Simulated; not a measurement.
# SiPH5+ (doublet): trial inputs and their diagnosis

4 inputs are run for SiPH5+ (doublet) as typed; the log has to tell whether the result can be used and what must change.

Program: an electronic-structure code, Gaussian basis. Level of theory: the settings change from run to run. These are calculated values, not measurements.

11 further runs of the same task are left out: 5 that didn't finish, 6 set aside as unsound or not needed. Runs told in other sessions of the task aren't counted.

**1. The system**

The geometry is a PBE0/def2-TZVP stationary point (not a proven minimum) of the parent state, kept for this charge and spin.

7 atoms, charge 1, spin multiplicity 2.

Atoms are counted from 1 here; the program's logs count them from 0.

Bond lengths: Si1–P2 2.256 Å, Si1–H3 1.486 Å, Si1–H4 1.486 Å, Si1–H5 1.487 Å, P2–H6 1.421 Å, P2–H7 1.421 Å. Angles: P2–Si1–H3 108.1°, P2–Si1–H4 108.1°, P2–Si1–H5 113.9°, H3–Si1–H4 108.9°, H3–Si1–H5 108.9°, H4–Si1–H5 108.9°, Si1–P2–H6 93.8°, Si1–P2–H7 93.8°, H6–P2–H7 93.5°.

**2. Try 1**

The input, in.yaml:

```yaml
crystal:
  periodic: [false, false, false]
  atoms:
    - {symbol: Si, position_ang: [-0.034563, 0.000000, 1.139806]}
    - {symbol: P, position_ang: [0.090866, 0.000000, -1.112494]}
    - {symbol: H, position_ang: [0.669851, -1.209115, 1.640289]}
    - {symbol: H, position_ang: [0.669851, 1.209115, 1.640289]}
    - {symbol: H, position_ang: [-1.425044, 0.000000, 1.665989]}
    - {symbol: H, position_ang: [-0.871932, -1.034556, -1.259867]}
    - {symbol: H, position_ang: [-0.871932, 1.034556, -1.259867]}
basis:
  gaussian: {orbitals: 6-31G, fitting: {mean_field: def2-universal-jkfit}}
total_charge: 1
magnetization: {spin_polarized: false, initial_magnetization: 1}
correlation: {method: sc_nevpt2, electrons: valence, active_space: {window: {electrons: 5, orbitals: 3}}}
output: {forces: true}
```

Run with:

```console
> dft run in.yaml --threads 1 --pin off --events-out ev --progress --plain --max-ram 2393MiB
```

Log:

```text
Functional definition: HF
  name "HF"
  cite "Fock, Z. Phys. 61, 126 (1930) doi:10.1007/BF01340294"
  parent pbe
  exchange = exact_x
  correlation = 0
346 factors; integrals over basis functions are off by at most 8.4e-2 eV
mean field evaluation 1: about -17199.7486 eV, gradient 1.0e1 eV
mean field evaluation 2: about -17200.5328 eV, gradient 2.5e0 eV
mean field evaluation 4: about -17200.6036 eV, gradient 1.4e-1 eV
mean field -17200.60386453 eV, -632.1105330333 hartree, gradient 6.8e-7 eV, S^2 0.750000; 0 other end points of the search recorded, 0 dependent functions left out
reference -17200.60386453 eV, -632.1105330333 hartree; 17, 16 occupied and 19, 20 virtual orbitals, 346 factors
state -17200.60386453 eV, -632.1105330333 hartree
state -17200.60386453 eV, -632.1105330333 hartree; corrected -17203.35477554 eV, -632.2116271484 hartree
WARN: 2 active orbitals are nearly empty or full. The corrections depend on them more than the energy does, and are more stable in an active space without them
the calculation of the forces begins
Error: an active orbital is full or empty, and SC-NEVPT2 has no forces then: leave it out of the active space
```

It took 0.33 s on 1 thread of Intel Xeon 6975P-C, shared host.

What is wrong: The run stopped with an error. It says: «an active orbital is full or empty, and SC-NEVPT2 has no forces then: leave it out of the active space». Cure: drop the forces, or choose an active space whose orbitals are all partly filled.

**3. Try 2**

The input, in.yaml:

```yaml
crystal:
  periodic: [false, false, false]
  atoms:
    - {symbol: Si, position_ang: [-0.034563, 0.000000, 1.139806]}
    - {symbol: P, position_ang: [0.090866, 0.000000, -1.112494]}
    - {symbol: H, position_ang: [0.669851, -1.209115, 1.640289]}
    - {symbol: H, position_ang: [0.669851, 1.209115, 1.640289]}
    - {symbol: H, position_ang: [-1.425044, 0.000000, 1.665989]}
    - {symbol: H, position_ang: [-0.871932, -1.034556, -1.259867]}
    - {symbol: H, position_ang: [-0.871932, 1.034556, -1.259867]}
basis:
  gaussian: {orbitals: STO-3G}
total_charge: 1
magnetization: {spin_polarized: false, initial_magnetization: 1}
hamiltonian: {xc: pbe}
correlation: {method: sc_nevpt2, electrons: all, active_space: {window: {electrons: 3, orbitals: 3}}}
```

Launched as before.

Log:

```text
Error: invalid value for `correlation.active_space`: it starts from restricted Hartree–Fock orbitals; set hamiltonian.xc: hf without magnetization.spin_polarized
```

It took 0.03 s on 1 thread of Intel Xeon 6975P-C, shared host.

Diagnosis: The run was refused. An active space is asked on a functional's orbitals. To mend it, start from Hartree-Fock.

**4. Try 3**

The input, in.yaml:

```yaml
crystal:
  periodic: [false, false, false]
  atoms:
    - {symbol: Si, position_ang: [-0.034563, 0.000000, 1.139806]}
    - {symbol: P, position_ang: [0.090866, 0.000000, -1.112494]}
    - {symbol: H, position_ang: [0.669851, -1.209115, 1.640289]}
    - {symbol: H, position_ang: [0.669851, 1.209115, 1.640289]}
    - {symbol: H, position_ang: [-1.425044, 0.000000, 1.665989]}
    - {symbol: H, position_ang: [-0.871932, -1.034556, -1.259867]}
    - {symbol: H, position_ang: [-0.871932, 1.034556, -1.259867]}
basis:
  gaussian: {orbitals: cc-pVDZ}
total_charge: 1
correlation: {method: sc_nevpt2, electrons: outside_noble_gas, active_space: {window: {electrons: 3, orbitals: 3}}}
magnetization: {spin_polarized: true, initial_magnetization: 1}
```

The command is unchanged.

Log:

```text
Error: invalid value for `correlation.active_space`: it starts from restricted Hartree–Fock orbitals; set hamiltonian.xc: hf without magnetization.spin_polarized
```

It took 0.03 s on 1 thread of Intel Xeon 6975P-C, shared host.

**Diagnosis.** The run was refused. An active space is asked on unrestricted orbitals. Fix: drop spin_polarized: true.

**5. Try 4**

The input, in.yaml:

```yaml
crystal:
  periodic: [false, false, false]
  atoms:
    - {symbol: Si, position_ang: [-0.034563, 0.000000, 1.139806]}
    - {symbol: P, position_ang: [0.090866, 0.000000, -1.112494]}
    - {symbol: H, position_ang: [0.669851, -1.209115, 1.640289]}
    - {symbol: H, position_ang: [0.669851, 1.209115, 1.640289]}
    - {symbol: H, position_ang: [-1.425044, 0.000000, 1.665989]}
    - {symbol: H, position_ang: [-0.871932, -1.034556, -1.259867]}
    - {symbol: H, position_ang: [-0.871932, 1.034556, -1.259867]}
basis:
  gaussian: {orbitals: STO-3G}
total_charge: 1
magnetization: {spin_polarized: false, initial_magnetization: 1}
correlation: {active_space: {window: {electrons: 3, orbitals: 3}, states: [{multiplicity: 2, weights: [1, 1]}], root: 5}}
```

The command is unchanged.

Log:

```text
Error: the active space averages no state 5, counted from zero
```

Run time: 0.03 s. Hardware: 1 thread of Intel Xeon 6975P-C, shared host.

Diagnosis: The run was refused. The root asked for lies beyond the states averaged. To mend it, average more states or name a lower root.

**6. Summary**

```csv
try,level,ended,cause,time
1,"NEVPT2(5,3)/6-31G",stopped by an error,"an active orbital is full or empty, and SC-NEVPT2 has no forces then: leave it out of the active space",0.33 s
2,"NEVPT2(3,3)/STO-3G",refused,an active space is asked on a functional's orbitals,0.03 s
3,"NEVPT2(3,3)/cc-pVDZ",refused,an active space is asked on unrestricted orbitals,0.03 s
4,"CASSCF(3,3)/STO-3G",refused,the root asked for lies beyond the states averaged,0.03 s
```

1 stopped by an error, 3 refused.
